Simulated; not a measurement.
# Si₂H₆ (singlet): correlated methods under varied settings at distance Si1–H5 along a hydrogen transfer = 2.359 Å

Aim: run Si₂H₆ (singlet) at one geometry under a spread of methods and options, and see what each costs and gives.

Program: an electronic-structure code, Gaussian basis. Level of theory: the settings change from run to run. These are calculated values, not measurements.

7 further runs of the same task are left out: 1 for a known fault of the program, 5 that didn't finish, 1 set aside as unsound or not needed.

**1. The system**

The geometry derives from fragments relaxed apart (PBE0/def2-TZVP) and kept rigid, so it is no stationary point. A hydrogen atom is moved between rigid fragments.

8 atoms, charge 0, spin multiplicity 1.

Atoms are counted from 1 here; the program's logs count them from 0.

Bond lengths: Si1–H2 1.485 Å, Si1–H3 1.485 Å, Si1–H4 1.485 Å, H5–Si6 1.440 Å, Si6–H7 1.526 Å, Si6–H8 1.526 Å. Angles: H2–Si1–H3 109.5°, H2–Si1–H4 109.5°, H3–Si1–H4 109.5°, H5–Si6–H7 113.7°, H5–Si6–H8 113.7°, H7–Si6–H8 91.2°.

**2. CISD/def2-mTZVP**

Contents of in.yaml:

```yaml
crystal:
  periodic: [false, false, false]
  atoms:
    - {symbol: Si, position_ang: [-1.871956, 0.028327, 0.000001]}
    - {symbol: H, position_ang: [-2.366828, 1.428035, 0.000001]}
    - {symbol: H, position_ang: [-2.366827, -0.671527, 1.212184]}
    - {symbol: H, position_ang: [-2.366828, -0.671527, -1.212182]}
    - {symbol: H, position_ang: [0.487044, 0.028327, 0.000000]}
    - {symbol: Si, position_ang: [1.927044, 0.028327, -0.000001]}
    - {symbol: H, position_ang: [2.539225, -0.845957, 1.090012]}
    - {symbol: H, position_ang: [2.539224, -0.845957, -1.090013]}
basis:
  gaussian: {orbitals: def2-mTZVP}
correlation: {active_space: {ras: {orbitals: [7, 0, 45], electrons: 14, max_holes: 2, max_particles: 2}, fixed_orbitals: true}}
```

On the command line:

```
dft run in.yaml --threads 1 --pin off --events-out ev --progress --plain --max-ram 2393MiB
```

Standard output:

```text
Functional definition: HF
  name "HF"
  cite "Fock, Z. Phys. 61, 126 (1930) doi:10.1007/BF01340294"
  parent pbe
  exchange = exact_x
  correlation = 0
584 factors; integrals over basis functions are off by at most 7.8e-4 eV
mean field evaluation 1: about -15813.1090 eV, gradient 1.3e1 eV
mean field evaluation 2: about -15813.1090 eV, gradient 1.3e1 eV
mean field evaluation 4: about -15814.1462 eV, gradient 2.5e0 eV
mean field evaluation 8: about -15814.1757 eV, gradient 2.9e-3 eV
mean field -15814.17569542 eV, -581.1602375736 hartree, gradient 3.4e-6 eV, S^2 0.000000; 0 other end points of the search recorded, 0 dependent functions left out
reference -15814.17569542 eV, -581.1602375736 hartree; 17, 17 occupied and 45, 45 virtual orbitals, 584 factors
state -15819.87057444 eV, -581.3695205174 hartree
Total energy: -15819.87057444 eV, -581.3695205174 hartree
```

Wall time 2.2 s (1 thread of Arm Neoverse V1, shared host).

From the report: 72,192 determinants.

**3. CCSD on UHF/6-31G***

in.yaml: that of step 2 with these lines changed.

```diff
@@ -12,3 +12,4 @@
 basis:
-  gaussian: {orbitals: def2-mTZVP}
-correlation: {active_space: {ras: {orbitals: [7, 0, 45], electrons: 14, max_holes: 2, max_particles: 2}, fixed_orbitals: true}}
+  gaussian: {orbitals: "6-31G*"}
+magnetization: {spin_polarized: true, initial_magnetization: 0}
+correlation: {method: ccsd, electrons: valence}
```

Launched as before.

Standard output:

```text
Functional definition: HF
  name "HF"
  cite "Fock, Z. Phys. 61, 126 (1930) doi:10.1007/BF01340294"
  parent pbe
  exchange = exact_x
  correlation = 0
522 factors; integrals over basis functions are off by at most 7.8e-4 eV
mean field evaluation 1: about -15812.1774 eV, gradient 9.2e0 eV
mean field evaluation 2: about -15812.2102 eV, gradient 9.3e0 eV
mean field evaluation 4: about -15813.2007 eV, gradient 1.5e0 eV
mean field evaluation 8: about -15813.2290 eV, gradient 8.3e-4 eV
mean field evaluation 16: about -15814.9599 eV, gradient 1.9e-2 eV
mean field evaluation 32: about -15814.9603 eV, gradient 1.9e-6 eV
mean field evaluation 64: about -15814.9600 eV, gradient 1.3e-1 eV
mean field evaluation 96: about -15814.9603 eV, gradient 5.7e-4 eV
mean field evaluation 128: about -15814.8729 eV, gradient 1.4e0 eV
mean field evaluation 160: about -15812.3111 eV, gradient 8.6e-1 eV
mean field -15814.96030303 eV, -581.1890713712 hartree, gradient 2.7e-6 eV, S^2 0.967515; 7 other end points of the search recorded, 0 dependent functions left out
determinant -15814.96030303 eV, -581.1890713712 hartree, with singles and doubles -15820.06418074 eV, -581.3766354175 hartree
determinant -15812.29193752 eV, -581.0910107474 hartree, with singles and doubles -15818.80642804 eV, -581.3304138584 hartree
determinant -15813.22897213 eV, -581.1254461342 hartree, with singles and doubles -15819.81746930 eV, -581.3675689393 hartree
10 core orbitals not correlated: weight in the atoms' cores, before any rotation towards them, 1.000 or more for the frozen orbitals, at most 0.000 for the correlated occupied ones
reference -15814.96030303 eV, -581.1890713712 hartree; 7, 7 occupied and 33, 33 virtual orbitals, 522 factors
second order -3.85909674 eV of doubles, -0.00000000 eV of singles
cycle   1  -5.10398259 eV  change   -1.0e-4 eV  update   3.0e-3
cycle   2  -5.10555938 eV  change   -1.6e-3 eV  update   2.8e-3
cycle   3  -5.10632004 eV  change   -7.6e-4 eV  update   1.9e-3
cycle   4  -5.10720600 eV  change   -8.9e-4 eV  update   1.0e-3
cycle   5  -5.10823165 eV  change   -1.0e-3 eV  update   5.3e-4
cycle   6  -5.10883674 eV  change   -6.1e-4 eV  update   2.9e-4
cycle   7  -5.10877111 eV  change    6.6e-5 eV  update   1.4e-4
cycle   8  -5.10855414 eV  change    2.2e-4 eV  update   4.9e-5
cycle   9  -5.10851018 eV  change    4.4e-5 eV  update   1.8e-5
cycle  10  -5.10852075 eV  change   -1.1e-5 eV  update   7.9e-6
cycle  11  -5.10853191 eV  change   -1.1e-5 eV  update   2.9e-6
Total energy: -15820.06883494 eV, -581.3768064562 hartree
```

Wall time 3.7 s (1 thread of Arm Neoverse V1, shared host).

From the report: ⟨S²⟩ of the determinant 0.968 (pure singlet: 0.00); correlation -5.1085 eV; T1 0.020; largest double amplitude 0.06. The determinant is far from a pure spin state, so its energy mixes those of several spin states (harmless only where they are near-degenerate, as at dissociation).

**4. CCSD(T) on RHF/cc-pVDZ**

in.yaml: that of step 3 with these lines changed.

```diff
@@ -12,4 +12,5 @@
 basis:
-  gaussian: {orbitals: "6-31G*"}
-magnetization: {spin_polarized: true, initial_magnetization: 0}
-correlation: {method: ccsd, electrons: valence}
+  gaussian: {orbitals: cc-pVDZ}
+magnetization: {spin_polarized: false}
+correlation: {method: ccsd_t, electrons: valence}
+scf: {omitted_lower_state_checks: [cluster_reference]}
```

Launched as before.

Standard output:

```text
Functional definition: HF
  name "HF"
  cite "Fock, Z. Phys. 61, 126 (1930) doi:10.1007/BF01340294"
  parent pbe
  exchange = exact_x
  correlation = 0
these checks for a lower state are left out or cut short: cluster_reference
622 factors; integrals over basis functions are off by at most 1.3e-3 eV
mean field evaluation 1: about -15813.2051 eV, gradient 1.3e1 eV
mean field evaluation 2: about -15813.2076 eV, gradient 1.3e1 eV
mean field evaluation 4: about -15814.2123 eV, gradient 2.3e0 eV
mean field evaluation 8: about -15814.2420 eV, gradient 7.1e-4 eV
mean field -15814.24197612 eV, -581.1626733440 hartree, gradient 1.2e-6 eV, S^2 0.000000; 0 other end points of the search recorded, 0 dependent functions left out; unrestricted orbitals would lower it
10 core orbitals not correlated: weight in the atoms' cores, before any rotation towards them, 1.000 or more for the frozen orbitals, at most 0.000 for the correlated occupied ones
reference -15814.24197612 eV, -581.1626733440 hartree; 7, 7 occupied and 49, 49 virtual orbitals, 622 factors
second order -6.53575813 eV of doubles, -0.00000000 eV of singles
cycle   1  -7.50956568 eV  change    -1.2e0 eV  update   1.3e-1
cycle   2  -8.10709022 eV  change   -6.0e-1 eV  update   6.8e-2
cycle   3  -8.25155430 eV  change   -1.4e-1 eV  update   4.0e-2
cycle   4  -8.23352150 eV  change    1.8e-2 eV  update   1.9e-2
cycle   5  -8.24265033 eV  change   -9.1e-3 eV  update   7.8e-3
cycle   6  -8.23951793 eV  change    3.1e-3 eV  update   3.1e-3
cycle   7  -8.24139140 eV  change   -1.9e-3 eV  update   1.4e-3
cycle   8  -8.24190469 eV  change   -5.1e-4 eV  update   4.1e-4
cycle   9  -8.24160963 eV  change    3.0e-4 eV  update   1.3e-4
cycle  10  -8.24157468 eV  change    3.5e-5 eV  update   4.6e-5
cycle  11  -8.24159690 eV  change   -2.2e-5 eV  update   1.6e-5
cycle  12  -8.24159588 eV  change    1.0e-6 eV  update   5.0e-6
perturbative correction -0.46688083 eV, -0.0171575540 hartree
WARN: these amplitudes may be one of several solutions (largest doubles amplitude 0.41, level shift 0.75 eV)
Total energy: -15822.95045282 eV, -581.4827039602 hartree
Checks for a lower state left out: cluster_reference
```

Run time: 1.2 s. Hardware: 1 thread of Arm Neoverse V1, shared host.

From the report: correlation -8.7085 eV; T1 0.037; largest double amplitude 0.41. The report flags that the cluster equations may have other roots.

**5. All runs side by side**

 † marks a result that the program doubts.

| level | correlated | functions | energy (eV) | time |
| --- | --- | --- | --- | --- |
| CISD/def2-mTZVP | valence | 62 | -15819.8706 | 2.2 s |
| CCSD on UHF/6-31G* | valence | 50 | -15820.0688 | 3.7 s |
| CCSD(T) on RHF/cc-pVDZ † | valence | 66 | -15822.9505 | 1.2 s |

**6. What came out**

| quantity | value |
| --- | --- |
| runs | 3 |
| quickest | CCSD(T) on RHF/cc-pVDZ †, 1.2 s |
| slowest | CCSD on UHF/6-31G*, 3.7 s |

Total energies in different bases, with other cores or another treatment of relativity can't be set against each other. CCSD on UHF/6-31G* took 3 times as long as CCSD(T) on RHF/cc-pVDZ †; the jobs differ in more than the method.
